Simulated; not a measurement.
CdSe (zinc blende, F-43m) is relaxed with plane-wave PAW HSE06. What lattice parameters of the conventional cell result?

a = 6.144 Å.

Is it a metal or does it have a gap at this level?

A gap of 1.47 eV, direct.

Measured, for comparison: gap (eV) 1.77 [0 K or low temperature; as given in arXiv:1206.3780] against 1.47 (no spin–orbit coupling); a (Å) 6.077 [room temperature; as given in arXiv:1206.3780] against 6.144. The calculation is for a static lattice.

The HSE06 relaxation kept the symmetry of its start. The hybrid was solved on a coarse mesh, the path and, where they were found, the r²SCAN edge points; its band edges are the extreme levels among these. Spin–orbit coupling is left out wherever it is not named.

Potentials: the later of the program's two PAW sets.
